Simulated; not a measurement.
**SiCF (doublet): correlated methods under varied settings**

What do other methods and options give for SiCF (doublet) at this geometry, and how long do they take?

Program: an electronic-structure code, Gaussian basis. Level of theory: the settings change from run to run. These are calculated values, not measurements.

30 further runs of the same task are left out: 6 for a known fault of the program, 9 that didn't finish, 15 set aside as unsound or not needed.

### 1 What is computed

The geometry is a PBE0/def2-TZVP stationary point (not a proven minimum) of the parent state, kept for this charge and spin.

3 atoms, charge 0, spin multiplicity 2.

Atoms are counted from 1 here; the program's logs count them from 0.

Bond lengths: F1–C2 1.299 Å, C2–Si3 1.895 Å. Angles: F1–C2–Si3 122.9°.

### 2 BCCD(T) on UHF/cc-pVDZ

The input, in.yaml:

```yaml
crystal:
  periodic: [false, false, false]
  atoms:
    - {symbol: F, position_ang: [0.000000, -0.229980, 1.548266]}
    - {symbol: C, position_ang: [0.000000, 0.558036, 0.515839]}
    - {symbol: Si, position_ang: [0.000000, -0.083073, -1.267920]}
basis:
  gaussian: {orbitals: cc-pVDZ}
magnetization: {spin_polarized: true, initial_magnetization: 1}
hamiltonian: {pseudopotentials: {relativity: scalar}}
correlation: {method: bccd_t, electrons: outside_noble_gas}
```

Launch:

```console
> dft run in.yaml --threads 1 --pin off --events-out ev --progress --plain --max-ram 2393MiB
```

What it wrote:

```text
Functional definition: HF
  name "HF"
  cite "Fock, Z. Phys. 61, 126 (1930) doi:10.1007/BF01340294"
  parent pbe
  exchange = exact_x
  correlation = 0
446 factors; integrals over basis functions are off by at most 1.0e-3 eV
mean field evaluation 1: about -11609.6795 eV, gradient 1.2e1 eV
mean field evaluation 2: about -11609.6837 eV, gradient 1.2e1 eV
mean field evaluation 4: about -11610.8965 eV, gradient 2.9e0 eV
mean field evaluation 8: about -11611.3973 eV, gradient 1.6e0 eV
mean field evaluation 16: about -11611.8906 eV, gradient 1.0e-3 eV
mean field evaluation 32: about -11611.8906 eV, gradient 4.6e-5 eV
mean field evaluation 64: about -11611.1346 eV, gradient 2.6e-1 eV
mean field evaluation 96: about -11611.3397 eV, gradient 6.9e-1 eV
mean field evaluation 128: about -11610.9865 eV, gradient 3.7e-6 eV
mean field evaluation 160: about -11610.9910 eV, gradient 4.0e-1 eV
mean field evaluation 192: about -11611.8883 eV, gradient 5.7e-2 eV
mean field evaluation 224: about -11611.2549 eV, gradient 1.9e0 eV
mean field evaluation 256: about -11611.1338 eV, gradient 1.1e-1 eV
mean field evaluation 288: about -11611.6205 eV, gradient 2.6e0 eV
mean field evaluation 320: about -11605.9244 eV, gradient 1.0e1 eV
mean field evaluation 352: about -11611.3116 eV, gradient 3.5e-1 eV
mean field evaluation 384: about -11608.5280 eV, gradient 8.2e0 eV
mean field evaluation 416: about -11609.3118 eV, gradient 3.8e-2 eV
mean field evaluation 448: about -11606.2753 eV, gradient 9.2e0 eV
mean field evaluation 480: about -11607.5598 eV, gradient 5.2e-1 eV
mean field evaluation 512: about -11608.9201 eV, gradient 8.5e-1 eV
mean field evaluation 544: about -11608.5352 eV, gradient 3.1e0 eV
mean field evaluation 576: about -11608.3508 eV, gradient 5.7e0 eV
mean field evaluation 608: about -11611.4708 eV, gradient 1.4e-3 eV
mean field evaluation 640: about -11610.9097 eV, gradient 1.1e0 eV
mean field evaluation 672: about -11609.8124 eV, gradient 4.3e-3 eV
mean field evaluation 704: about -11608.0180 eV, gradient 1.2e1 eV
mean field evaluation 736: about -11607.9056 eV, gradient 4.3e-1 eV
mean field evaluation 768: about -11607.7559 eV, gradient 3.8e0 eV
mean field evaluation 800: about -11611.8270 eV, gradient 1.1e-2 eV
mean field evaluation 832: about -11606.8822 eV, gradient 1.2e1 eV
mean field evaluation 864: about -11608.4705 eV, gradient 7.7e0 eV
mean field evaluation 896: about -11609.1565 eV, gradient 2.4e0 eV
mean field evaluation 928: about -11609.0142 eV, gradient 1.5e0 eV
mean field evaluation 960: about -11609.0018 eV, gradient 1.4e0 eV
mean field evaluation 992: about -11610.9902 eV, gradient 3.8e-2 eV
mean field -11611.89062882 eV, -426.7291097871 hartree, gradient 2.9e-6 eV, S^2 1.587615; 29 other end points of the search recorded, 0 dependent functions left out
determinant -11611.89062882 eV, -426.7291097871 hartree, with singles and doubles -11621.99392272 eV, -427.1003989896 hartree
determinant -11611.82701328 eV, -426.7267719591 hartree, with singles and doubles -11621.80648821 eV, -427.0935108982 hartree
determinant -11611.51022247 eV, -426.7151301114 hartree, with singles and doubles -11621.73962852 eV, -427.0910538502 hartree
determinant -11611.47079432 eV, -426.7136811536 hartree, with singles and doubles -11621.74035270 eV, -427.0910804633 hartree
determinant -11611.31723480 eV, -426.7080379453 hartree, with singles and doubles -11621.94888017 eV, -427.0987437063 hartree
determinant -11610.99517297 eV, -426.6962023915 hartree, with singles and doubles -11621.85194277 eV, -427.0951813228 hartree
determinant -11610.98650795 eV, -426.6958839578 hartree, with singles and doubles -11621.01364258 eV, -427.0643743590 hartree
determinant -11610.64441239 eV, -426.6833121778 hartree, with singles and doubles -11620.88088145 eV, -427.0594954774 hartree
determinant -11610.07050991 eV, -426.6622216506 hartree, with singles and doubles -11619.88680339 eV, -427.0229637823 hartree
determinant -11609.81243422 eV, -426.6527375441 hartree, with singles and doubles -11620.17211588 eV, -427.0334488230 hartree
determinant -11609.31189101 eV, -426.6343429203 hartree, with singles and doubles -11619.88015368 eV, -427.0227194102 hartree
determinant -11608.88959104 eV, -426.6188236828 hartree, with singles and doubles -11620.05289961 eV, -427.0290677058 hartree
determinant -11611.89062882 eV, -426.7291097871 hartree, with singles and doubles -11622.06502934 eV, -427.1030121095 hartree
determinant -11611.82701328 eV, -426.7267719591 hartree, with singles and doubles -11621.87978594 eV, -427.0962045401 hartree
determinant -11611.51022247 eV, -426.7151301114 hartree, with singles and doubles -11621.87683549 eV, -427.0960961132 hartree
determinant -11611.47079432 eV, -426.7136811536 hartree, with singles and doubles -11621.83061336 eV, -427.0943974812 hartree
determinant -11611.31723480 eV, -426.7080379453 hartree, with singles and doubles -11622.02386308 eV, -427.1014992775 hartree
determinant -11610.99517297 eV, -426.6962023915 hartree, with singles and doubles -11621.88107514 eV, -427.0962519176 hartree
7 core orbitals not correlated: weight in the atoms' cores, before any rotation towards them, 1.000 or more for the frozen orbitals, at most 0.000 for the correlated occupied ones
reference -11611.89062882 eV, -426.7291097871 hartree; 8, 7 occupied and 31, 32 virtual orbitals, 446 factors
second order -8.92677946 eV of doubles, -0.00000000 eV of singles
cycle   1  -10.17793004 eV  change   -3.5e-3 eV  update   6.5e-2
cycle   2  -10.18696734 eV  change   -9.0e-3 eV  update   2.3e-2
cycle   3  -10.15129011 eV  change    3.6e-2 eV  update   1.8e-2
cycle   4  -10.14382000 eV  change    7.5e-3 eV  update   1.2e-2
cycle   5  -10.14354369 eV  change    2.8e-4 eV  update   8.8e-3
cycle   6  -10.14769264 eV  change   -4.1e-3 eV  update   6.2e-3
cycle   7  -10.14779347 eV  change   -1.0e-4 eV  update   4.1e-3
cycle   8  -10.14632147 eV  change    1.5e-3 eV  update   2.5e-3
cycle   9  -10.14414518 eV  change    2.2e-3 eV  update   1.4e-3
cycle  10  -10.14523057 eV  change   -1.1e-3 eV  update   8.2e-4
cycle  11  -10.14535908 eV  change   -1.3e-4 eV  update   4.5e-4
cycle  12  -10.14511737 eV  change    2.4e-4 eV  update   2.3e-4
cycle  13  -10.14490253 eV  change    2.1e-4 eV  update   1.4e-4
cycle  14  -10.14479525 eV  change    1.1e-4 eV  update   1.0e-4
cycle  15  -10.14480655 eV  change   -1.1e-5 eV  update   7.2e-5
cycle  16  -10.14477429 eV  change    3.2e-5 eV  update   4.5e-5
cycle  17  -10.14478263 eV  change   -8.3e-6 eV  update   2.3e-5
cycle  18  -10.14477403 eV  change    8.6e-6 eV  update   1.4e-5
cycle  19  -10.14477339 eV  change    6.3e-7 eV  update   8.3e-6
cycle  20  -10.14477091 eV  change    2.5e-6 eV  update   4.9e-6
perturbative correction -0.49869103 eV, -0.0183265575 hartree
Total energy: -11622.53409077 eV, -427.1202497991 hartree
Relativity: scalar
```

Wall time 25 s (1 thread of Arm Neoverse V1, shared host).

From the report: ⟨S²⟩ of the determinant 1.588 (pure doublet: 0.75); correlation -10.6435 eV; largest double amplitude 0.18. The determinant is far from a pure spin state, so its energy mixes those of several spin states (harmless only where they are near-degenerate, as at dissociation).

### 3 CCSD(T) on ROHF/cc-pVDZ

The input, in.yaml:

```yaml
crystal:
  periodic: [false, false, false]
  atoms:
    - {symbol: F, position_ang: [0.000000, -0.229980, 1.548266]}
    - {symbol: C, position_ang: [0.000000, 0.558036, 0.515839]}
    - {symbol: Si, position_ang: [0.000000, -0.083073, -1.267920]}
basis:
  gaussian: {orbitals: cc-pVDZ}
magnetization: {spin_polarized: false, initial_magnetization: 1}
correlation: {method: ccsd_t, electrons: outside_noble_gas}
accuracy: high
```

The command is unchanged.

What it wrote:

```text
Functional definition: HF
  name "HF"
  cite "Fock, Z. Phys. 61, 126 (1930) doi:10.1007/BF01340294"
  parent pbe
  exchange = exact_x
  correlation = 0
930 factors; integrals over basis functions are off by at most 3.1e-9 eV
mean field evaluation 1: about -11592.2635 eV, gradient 1.6e1 eV
mean field evaluation 2: about -11592.2714 eV, gradient 1.6e1 eV
mean field evaluation 4: about -11593.3151 eV, gradient 3.8e0 eV
mean field evaluation 8: about -11593.6343 eV, gradient 2.4e-1 eV
mean field evaluation 16: about -11593.6339 eV, gradient 1.8e-8 eV
mean field evaluation 32: about -11593.6339 eV, gradient 1.0e-5 eV
mean field evaluation 64: about -11593.5425 eV, gradient 9.3e-1 eV
mean field evaluation 96: about -11593.5630 eV, gradient 2.5e-1 eV
mean field evaluation 128: about -11580.0486 eV, gradient 2.9e1 eV
mean field evaluation 160: about -11593.5645 eV, gradient 3.4e-4 eV
mean field evaluation 192: about -11592.3243 eV, gradient 9.9e-4 eV
mean field evaluation 224: about -11587.5589 eV, gradient 3.7e0 eV
mean field evaluation 256: about -11592.3243 eV, gradient 1.6e-2 eV
mean field evaluation 288: about -11588.7431 eV, gradient 4.3e-1 eV
mean field evaluation 320: about -11585.2508 eV, gradient 1.4e1 eV
mean field evaluation 352: about -11589.5189 eV, gradient 1.2e0 eV
mean field -11593.63391242 eV, -426.0581878342 hartree, gradient 2.6e-8 eV, S^2 0.750000; 10 other end points of the search recorded, 0 dependent functions left out
mean field evaluation 384: about -11593.8522 eV, gradient 1.6e0 eV
mean field evaluation 416: about -11594.5327 eV, gradient 1.2e-7 eV
mean field evaluation 448: about -11593.2866 eV, gradient 3.7e-1 eV
mean field evaluation 480: about -11593.7796 eV, gradient 3.0e-3 eV
mean field evaluation 512: about -11593.9581 eV, gradient 7.4e-3 eV
mean field evaluation 544: about -11594.5066 eV, gradient 1.2e0 eV
mean field evaluation 576: about -11593.2161 eV, gradient 3.0e0 eV
mean field evaluation 608: about -11594.1487 eV, gradient 1.6e-1 eV
mean field evaluation 640: about -11593.6258 eV, gradient 2.5e-1 eV
determinant -11593.63391242 eV, -426.0581878342 hartree, with singles and doubles -11604.70556314 eV, -426.4650634935 hartree
determinant -11593.56450954 eV, -426.0556373252 hartree, with singles and doubles -11604.48688731 eV, -426.4570273048 hartree
determinant -11592.32428751 eV, -426.0100600064 hartree, with singles and doubles -11602.80404582 eV, -426.3951840208 hartree
determinant -11591.07438240 eV, -425.9641268407 hartree, with singles and doubles -11602.78892040 eV, -426.3946281720 hartree
determinant -11590.35162770 eV, -425.9375660955 hartree, with singles and doubles -11601.22589329 eV, -426.3371879849 hartree
determinant -11593.63391242 eV, -426.0581878342 hartree, with singles and doubles -11604.72809407 eV, -426.4658914899 hartree
determinant -11593.56450954 eV, -426.0556373252 hartree, with singles and doubles -11604.51309123 eV, -426.4579902813 hartree
unrestricted determinant -11594.53272561 eV, -426.0912186095 hartree, S^2 1.5902
7 core orbitals not correlated: weight in the atoms' cores, before any rotation towards them, 1.000 or more for the frozen orbitals, at most 0.000 for the correlated occupied ones
reference -11593.63391242 eV, -426.0581878342 hartree; 8, 7 occupied and 31, 32 virtual orbitals, 930 factors
second order -10.15042346 eV of doubles, -0.07777084 eV of singles
cycle   1  -11.09418199 eV  change   -3.4e-7 eV  update   4.0e-6
cycle   2  -11.09418294 eV  change   -9.5e-7 eV  update   3.1e-6
cycle   3  -11.09418656 eV  change   -3.6e-6 eV  update   2.4e-6
cycle   4  -11.09418764 eV  change   -1.1e-6 eV  update   1.1e-6
cycle   5  -11.09418787 eV  change   -2.3e-7 eV  update   6.6e-7
cycle   6  -11.09418717 eV  change    7.0e-7 eV  update   3.9e-7
cycle   7  -11.09418726 eV  change   -9.3e-8 eV  update   2.1e-7
cycle   8  -11.09418735 eV  change   -8.1e-8 eV  update   1.4e-7
cycle   9  -11.09418740 eV  change   -5.6e-8 eV  update   7.8e-8
cycle  10  -11.09418732 eV  change    7.7e-8 eV  update   5.8e-8
cycle  11  -11.09418692 eV  change    4.1e-7 eV  update   1.8e-7
cycle  12  -11.09418694 eV  change   -2.1e-8 eV  update   7.7e-8
cycle  13  -11.09418688 eV  change    5.5e-8 eV  update   3.8e-8
cycle  14  -11.09418691 eV  change   -2.8e-8 eV  update   2.2e-8
cycle  15  -11.09418693 eV  change   -1.6e-8 eV  update   1.6e-8
cycle  16  -11.09418695 eV  change   -2.1e-8 eV  update   1.1e-8
cycle  17  -11.09418696 eV  change   -1.3e-8 eV  update   5.6e-9
cycle  18  -11.09418696 eV  change   -2.2e-9 eV  update   2.6e-9
cycle  19  -11.09418697 eV  change   -1.7e-9 eV  update   1.6e-9
cycle  20  -11.09418697 eV  change  -1.4e-10 eV  update  8.0e-10
perturbative correction -0.44219362 eV, -0.0162503159 hartree
Total energy: -11605.17029301 eV, -426.4821420013 hartree
```

Run time: 17 s. Hardware: 1 thread of Arm Neoverse V1, shared host.

From the report: correlation -11.5364 eV; T1 0.051; largest double amplitude 0.18.

### 4 CCSD on UHF/cc-pVDZ

in.yaml, as its differences from that of step 3:

```diff
@@ -8,4 +8,3 @@
   gaussian: {orbitals: cc-pVDZ}
-magnetization: {spin_polarized: false, initial_magnetization: 1}
-correlation: {method: ccsd_t, electrons: outside_noble_gas}
-accuracy: high
+magnetization: {spin_polarized: true, initial_magnetization: 1}
+correlation: {method: ccsd, electrons: all}
```

Same command.

What it wrote:

```text
Functional definition: HF
  name "HF"
  cite "Fock, Z. Phys. 61, 126 (1930) doi:10.1007/BF01340294"
  parent pbe
  exchange = exact_x
  correlation = 0
446 factors; integrals over basis functions are off by at most 1.0e-3 eV
mean field evaluation 1: about -11592.3220 eV, gradient 1.2e1 eV
mean field evaluation 2: about -11592.3262 eV, gradient 1.2e1 eV
mean field evaluation 4: about -11593.5376 eV, gradient 2.9e0 eV
mean field evaluation 8: about -11594.0407 eV, gradient 1.6e0 eV
mean field evaluation 16: about -11594.5326 eV, gradient 1.1e-3 eV
mean field evaluation 32: about -11594.5326 eV, gradient 5.6e-5 eV
mean field evaluation 64: about -11593.7789 eV, gradient 6.6e-2 eV
mean field evaluation 96: about -11594.1395 eV, gradient 1.7e-1 eV
mean field evaluation 128: about -11594.4675 eV, gradient 1.9e-6 eV
mean field evaluation 160: about -11593.6293 eV, gradient 4.0e-1 eV
mean field evaluation 192: about -11594.5056 eV, gradient 1.2e0 eV
mean field evaluation 224: about -11593.5740 eV, gradient 1.1e0 eV
mean field evaluation 256: about -11593.7724 eV, gradient 1.3e-1 eV
mean field evaluation 288: about -11593.6248 eV, gradient 5.5e-4 eV
mean field evaluation 320: about -11588.5606 eV, gradient 1.0e1 eV
mean field evaluation 352: about -11593.9354 eV, gradient 6.8e-1 eV
mean field evaluation 384: about -11593.9108 eV, gradient 8.1e-1 eV
mean field evaluation 416: about -11591.9653 eV, gradient 6.7e-1 eV
mean field evaluation 448: about -11592.9252 eV, gradient 3.9e0 eV
mean field evaluation 480: about -11590.0847 eV, gradient 2.8e0 eV
mean field evaluation 512: about -11591.3995 eV, gradient 7.6e-1 eV
mean field evaluation 544: about -11591.3389 eV, gradient 1.1e0 eV
mean field evaluation 576: about -11591.7734 eV, gradient 2.4e0 eV
mean field evaluation 608: about -11594.1105 eV, gradient 2.2e-2 eV
mean field evaluation 640: about -11593.6341 eV, gradient 7.9e-4 eV
mean field evaluation 672: about -11592.4469 eV, gradient 1.7e-1 eV
mean field evaluation 704: about -11593.5453 eV, gradient 2.6e0 eV
mean field evaluation 736: about -11591.5294 eV, gradient 2.5e-4 eV
mean field evaluation 768: about -11589.5386 eV, gradient 5.9e0 eV
mean field evaluation 800: about -11594.4675 eV, gradient 1.1e-2 eV
mean field evaluation 832: about -11589.5163 eV, gradient 1.2e1 eV
mean field evaluation 864: about -11591.1064 eV, gradient 7.7e0 eV
mean field evaluation 896: about -11591.7831 eV, gradient 2.4e0 eV
mean field evaluation 928: about -11591.6271 eV, gradient 1.4e0 eV
mean field evaluation 960: about -11590.9121 eV, gradient 3.4e0 eV
mean field evaluation 992: about -11594.4619 eV, gradient 3.6e-2 eV
mean field -11594.53261869 eV, -426.0912146803 hartree, gradient 3.1e-6 eV, S^2 1.590221; 29 other end points of the search recorded, 0 dependent functions left out
determinant -11594.53261869 eV, -426.0912146803 hartree, with singles and doubles -11604.88647495 eV, -426.4717118797 hartree
determinant -11594.46748071 eV, -426.0888209037 hartree, with singles and doubles -11604.69827846 eV, -426.4647957864 hartree
determinant -11594.15028104 eV, -426.0771640311 hartree, with singles and doubles -11604.63063688 eV, -426.4623100041 hartree
determinant -11594.11053219 eV, -426.0757032878 hartree, with singles and doubles -11604.63113531 eV, -426.4623283211 hartree
determinant -11593.95799149 eV, -426.0700975202 hartree, with singles and doubles -11604.84048039 eV, -426.4700216110 hartree
determinant -11593.63405255 eV, -426.0581929838 hartree, with singles and doubles -11604.74206282 eV, -426.4664048321 hartree
determinant -11593.62479789 eV, -426.0578528812 hartree, with singles and doubles -11603.90270079 eV, -426.4355588464 hartree
determinant -11593.29897596 eV, -426.0458791463 hartree, with singles and doubles -11603.75766653 eV, -426.4302289356 hartree
determinant -11592.70953530 eV, -426.0242176015 hartree, with singles and doubles -11602.77809311 eV, -426.3942302763 hartree
determinant -11592.44861575 eV, -426.0146289850 hartree, with singles and doubles -11603.05802512 eV, -426.4045175879 hartree
determinant -11591.95335922 eV, -425.9964286432 hartree, with singles and doubles -11602.75857443 eV, -426.3935129780 hartree
determinant -11591.52943352 eV, -425.9808496610 hartree, with singles and doubles -11602.93949856 eV, -426.4001618171 hartree
determinant -11594.53261869 eV, -426.0912146803 hartree, with singles and doubles -11604.95705415 eV, -426.4743056177 hartree
determinant -11594.46748071 eV, -426.0888209037 hartree, with singles and doubles -11604.77126630 eV, -426.4674780401 hartree
determinant -11594.15028104 eV, -426.0771640311 hartree, with singles and doubles -11604.76762249 eV, -426.4673441323 hartree
determinant -11594.11053219 eV, -426.0757032878 hartree, with singles and doubles -11604.72124832 eV, -426.4656399133 hartree
determinant -11593.95799149 eV, -426.0700975202 hartree, with singles and doubles -11604.91520877 eV, -426.4727678281 hartree
determinant -11593.63405255 eV, -426.0581929838 hartree, with singles and doubles -11604.77156972 eV, -426.4674891906 hartree
determinant -11593.79135181 eV, -426.0639736250 hartree, with singles and doubles -11604.87150289 eV, -426.4711616667 hartree
determinant -11593.79135181 eV, -426.0639736250 hartree, with singles and doubles -11604.96592831 eV, -426.4746317369 hartree
determinant -11593.77950310 eV, -426.0635381930 hartree, with singles and doubles -11604.96177781 eV, -426.4744792090 hartree
reference -11594.53261869 eV, -426.0912146803 hartree; 15, 14 occupied and 31, 32 virtual orbitals, 446 factors
second order -9.19649675 eV of doubles, -0.00000000 eV of singles
cycle   1  -10.42443552 eV  change   -5.5e-8 eV  update   4.0e-6
Total energy: -11604.95705421 eV, -426.4743056198 hartree
```

It took 77 s on 1 thread of Arm Neoverse V1, shared host.

From the report: ⟨S²⟩ of the determinant 1.590 (pure doublet: 0.75); correlation -10.4244 eV; T1 0.050; largest double amplitude 0.18. The determinant is far from a pure spin state, so its energy mixes those of several spin states (harmless only where they are near-degenerate, as at dissociation).

### 5 The runs in one table

Where basis and cores are those of an earlier RCCSDT(Q)/cc-pVDZ run (-11605.2813 eV), and the state is the same kind, the miss against it is given.

```
                                  level         correlated  functions  energy (eV)  from RCCSDT(Q) (meV)  time
BCCD(T) on UHF/cc-pVDZ (relativity set)  outside noble gas         46  -11622.5341                        25 s
                CCSD(T) on ROHF/cc-pVDZ  outside noble gas         46  -11605.1703                 111.0  17 s
                    CCSD on UHF/cc-pVDZ                all         46  -11604.9571                        77 s
```

### 6 Results

| quantity | value |
| --- | --- |
| runs | 3 |
| quickest | CCSD(T) on ROHF/cc-pVDZ, 17 s |
| slowest | CCSD on UHF/cc-pVDZ, 77 s |

**Reading.** Total energies in different bases, with other cores or another treatment of relativity can't be set against each other. CCSD on UHF/cc-pVDZ took 5 times as long as CCSD(T) on ROHF/cc-pVDZ; the jobs differ in more than the method.
